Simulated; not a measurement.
# AlBH3 (doublet): trial inputs and their diagnosis at a displaced geometry (v2)

3 inputs are run for AlBH3 (doublet) as typed; the log has to tell whether the result can be used and what must change.

The runs use an electronic-structure code, Gaussian basis; the settings change from run to run.

28 further runs of the same task are left out: 6 for a known fault of the program, 7 that didn't finish, 15 set aside as unsound or not needed.

### Step 1. What is computed

The geometry is a PBE0/def2-TZVP stationary point (not a proven minimum) with its atoms shifted at random (size 0.100 Å).

5 atoms, charge 0, spin multiplicity 2.

Atoms are counted from 1 here; the program's logs count them from 0.

Bond lengths: B1–Al2 1.990 Å, B1–H3 1.181 Å, B1–H4 1.277 Å, Al2–H5 1.684 Å. Angles: Al2–B1–H3 119.1°, Al2–B1–H4 118.5°, H3–B1–H4 121.5°, B1–Al2–H5 172.3°.

### Step 2. Try 1

in.yaml

```yaml
crystal:
  periodic: [false, false, false]
  atoms:
    - {symbol: B, position_ang: [0.113968, -0.000552, 1.371787]}
    - {symbol: Al, position_ang: [-0.050906, 0.007822, -0.611242]}
    - {symbol: H, position_ang: [0.025714, 1.019373, 1.960614]}
    - {symbol: H, position_ang: [0.108823, -1.123846, 1.978828]}
    - {symbol: H, position_ang: [0.005764, -0.099004, -2.290677]}
basis:
  gaussian: {orbitals: STO-3G}
magnetization: {spin_polarized: false, initial_magnetization: 1}
correlation: {method: sc_nevpt2, electrons: valence, active_space: {window: {electrons: 15, orbitals: 14}}}
```

On the command line:

```sh
dft run in.yaml --threads 1 --pin off --events-out ev --progress --plain --max-ram 2393MiB
```

Output:

```text
Functional definition: HF
  name "HF"
  cite "Fock, Z. Phys. 61, 126 (1930) doi:10.1007/BF01340294"
  parent pbe
  exchange = exact_x
  correlation = 0
194 factors; integrals over basis functions are off by at most 1.3e-4 eV
mean field evaluation 1: about -7209.3213 eV, gradient 1.6e1 eV
mean field evaluation 2: about -7209.3266 eV, gradient 1.6e1 eV
mean field evaluation 4: about -7210.4800 eV, gradient 1.8e0 eV
mean field evaluation 8: about -7210.4939 eV, gradient 1.9e-4 eV
mean field -7210.49391145 eV, -264.9807637973 hartree, gradient 2.1e-6 eV, S^2 0.750000; 0 other end points of the search recorded, 0 dependent functions left out
reference -7210.49391145 eV, -264.9807637973 hartree; 11, 10 occupied and 6, 7 virtual orbitals, 194 factors
Error: with vectors over 10306296 determinants and the model space of their search the run needs 6.30 GiB of the host's memory, and 2.33 GiB are given
refused for memory
```

Run time: 0.18 s. Hardware: 1 thread of Arm Neoverse N1, shared host.

Diagnosis: The program refused it for memory. The method needs more than --max-ram allows. 

### Step 3. Try 2

in.yaml

```yaml
crystal:
  periodic: [false, false, false]
  atoms:
    - {symbol: B, position_ang: [0.113968, -0.000552, 1.371787]}
    - {symbol: Al, position_ang: [-0.050906, 0.007822, -0.611242]}
    - {symbol: H, position_ang: [0.025714, 1.019373, 1.960614]}
    - {symbol: H, position_ang: [0.108823, -1.123846, 1.978828]}
    - {symbol: H, position_ang: [0.005764, -0.099004, -2.290677]}
basis:
  gaussian: {orbitals: cc-pVDZ}
magnetization: {spin_polarized: false, initial_magnetization: 1}
correlation: {active_space: {window: {electrons: 3, orbitals: 3}, places: [1, 2]}}
accuracy: high
```

Same command.

Output:

```text
Error: invalid value for `correlation.active_space`: name one of window, places and ras
```

It took 0.03 s on 1 thread of Arm Neoverse N1, shared host.

What is wrong: The run was refused. The active space is defined twice. To mend it, keep one definition.

### Step 4. Try 3

in.yaml

```yaml
crystal:
  periodic: [false, false, false]
  atoms:
    - {symbol: B, position_ang: [0.113968, -0.000552, 1.371787]}
    - {symbol: Al, position_ang: [-0.050906, 0.007822, -0.611242]}
    - {symbol: H, position_ang: [0.025714, 1.019373, 1.960614]}
    - {symbol: H, position_ang: [0.108823, -1.123846, 1.978828]}
    - {symbol: H, position_ang: [0.005764, -0.099004, -2.290677]}
basis:
  gaussian: {orbitals: cc-pVDZ, fitting: {mean_field: def2-universal-jkfit}}
magnetization: {spin_polarized: false, initial_magnetization: 1}
correlation: {active_space: {window: {electrons: 3, orbitals: 3}, states: [{multiplicity: 2, irrep: Sigma, weights: [1]}]}}
```

Launched as before.

Output:

```text
Functional definition: HF
  name "HF"
  cite "Fock, Z. Phys. 61, 126 (1930) doi:10.1007/BF01340294"
  parent pbe
  exchange = exact_x
  correlation = 0
257 factors; integrals over basis functions are off by at most 4.0e-1 eV
mean field evaluation 1: about -7298.3053 eV, gradient 1.4e1 eV
mean field evaluation 2: about -7299.3023 eV, gradient 6.0e0 eV
mean field evaluation 4: about -7299.5138 eV, gradient 5.2e-1 eV
mean field evaluation 8: about -7299.5244 eV, gradient 4.7e-6 eV
mean field -7299.52441028 eV, -268.2525742825 hartree, gradient 4.7e-6 eV, S^2 0.750000; 2 other end points of the search recorded, 0 dependent functions left out
reference -7299.52441028 eV, -268.2525742825 hartree; 11, 10 occupied and 36, 37 virtual orbitals, 257 factors
Error: the irrep Sigma is not accepted for these orbitals, which take A, or 1 to 1
```

Run time: 0.45 s. Hardware: 1 thread of Arm Neoverse N1, shared host.

**Diagnosis.** The run stopped with an error. The symmetry label isn't in the molecule's group. Cure: name an irrep that the log lists.

### Step 5. Summary

```
try                 level                ended                                             cause    time
  1  NEVPT2(15,14)/STO-3G        out of memory       the method needs more than --max-ram allows  0.18 s
  2   CASSCF(3,3)/cc-pVDZ              refused                 the active space is defined twice  0.03 s
  3   CASSCF(3,3)/cc-pVDZ  stopped by an error  the symmetry label isn't in the molecule's group  0.45 s
```

1 out of memory, 1 refused, 1 stopped by an error.
